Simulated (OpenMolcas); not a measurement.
**Cl2 (chlorine) at HF/cc-pVTZ**

Wanted: an optimisation with harmonic vibrations of Cl2 (chlorine). 

The calculation is run with OpenMolcas 26.06.

4 further runs of the same task are left out: 4 that didn't finish.

**Measured values to compare with.**

Huber and Herzberg, Constants of Diatomic Molecules quotes, for the gas: harmonic wavenumber 559.72 cm⁻¹.

The results are compared with them further down.

## (1) The system as given

The species is Cl2 (2 atoms), meant as a singlet with charge 0. As SMILES, `ClCl`. The coordinates come from a PBE0-D4/def2-TZVP relaxation. The run starts from this shape.

Bond lengths: Cl1–Cl2 1.982 Å.

## (2) An optimisation with harmonic vibrations at HF/cc-pVTZ

The input, mol.input:

```
>>> EXPORT MOLCAS_PRINT=2

&GATEWAY
 BasLib = $CurrDir
 Coord
 2
 angstrom
 Cl       0.845690      -0.281600       0.433600
 Cl      -0.845690       0.281600      -0.433600
 Basis = cc-pVTZ
 Group = NoSym
>>> EXPORT MOLCAS_MAXITER=50
>>> Do While

&SEWARD

&SCF
 PrOrbitals = 0

&SLAPAF
>>> EndDo
>>> COPY $Project.Opt.xyz $CurrDir/final.xyz
>>> COPY $Project.slapaf.h5 $CurrDir/final.slapaf.h5

&MCKINLEY

&MCLR
 Thermochemistry
 2
 1.0
 298.15
 End of PT
```

The basis set cc-pVTZ is read from a file made from the Basis Set Exchange's data (not shown).

Launch:

```bash
$ export MOLCAS_MEM=1860
$ pymolcas mol.input > mol.log
```

The log of the run:

```text
--- Start Module: gateway ---
[...]
--- Stop Module: gateway /rc=_RC_ALL_IS_WELL_ ---
[...]
      Basis functions           68
[...]
       Convergence after   9 Iterations
[...]
::    Total SCF energy                               -918.9987734960
[...]
 *              Molecular gradients               *
 **************************************************
  Irreducible representation: a
 ------------------------------------------------------------------------------------------
                              X                       Y                       Z
 ------------------------------------------------------------------------------------------
  CL1              -7.41304461712389E-04    2.46841438920953E-04   -3.80079715458947E-04
  CL2               7.41304461719494E-04   -2.46841438922729E-04    3.80079715458947E-04
 ------------------------------------------------------------------------------------------
[...]
 Geometry is converged in   3 iterations to a Minimum Structure
*****************************************************************************************************************
*****************************************************************************************************************
++ Geometry section
********************************************************************************
  Geometrical information of the final structure
********************************************************************************
  NOTE: on convergence the final predicted structure will be printed here.
  This is not identical to the structure printed in the head of the output.
 *********************************************************
[...]
       Convergence after   2 Iterations
[...]
::    Total SCF energy                               -918.9987750036
[...]
      Total spin, S                                     0.0000000000
[...]
      Total electronic charge=   34.000000
      Total            charge=   -0.000000
[...]
      Dipole Moment (debye):
      Origin of the operator (angstrom)=   -0.0000    0.0000    0.0000
                   X= -1.1150E-13               Y=  5.1235E-14               Z= -4.8478E-14           Total=  1.3194E-13
      Quadrupole Moment (debye*angstrom):
[...]
--- Start Module: mclr ---
[...]
     Frequency:        i3.35     i3.32     i0.00      0.00      0.00    613.48
[...]
        Frequency:           i3.35 cm-1
      ---------------------------------
[...]
--- Stop Module: mclr /rc=_RC_ALL_IS_WELL_ ---
--- Start Module: mclr ---
[...]
        Frequency:           i0.00 cm-1
      ---------------------------------
[...]
        Frequency:            0.00 cm-1
      ---------------------------------
[...]
        Frequency:            0.00 cm-1
      ---------------------------------
[...]
        Frequency:          613.48 cm-1
      ---------------------------------
[...]
--- Stop Module: mclr /rc=_RC_ALL_IS_WELL_ ---
[...]
```

Wall time 17 s (1 thread of Arm Neoverse V1, shared host); peak memory 0.41 GiB.

## (3) What came out

At HF/cc-pVTZ:

| quantity | value |
| --- | --- |
| total energy | -918.99878 Eh |
| dipole moment | 0.00 D |
| HOMO energy | -12.04 eV |
| LUMO energy | 1.19 eV |
| HOMO–LUMO gap | 13.23 eV |
| harmonic wavenumber | 613 cm⁻¹ |
| zero-point energy | 3.7 kJ/mol |

What this shows: At the final geometry: Bond lengths: Cl1–Cl2 1.984 Å. The one mode is real, so the shape is a minimum at this level. Experiment gives 560 cm⁻¹ for the harmonic wavenumber (Huber and Herzberg, Constants of Diatomic Molecules), so the computed value is 54 cm⁻¹ (10 %) too high.
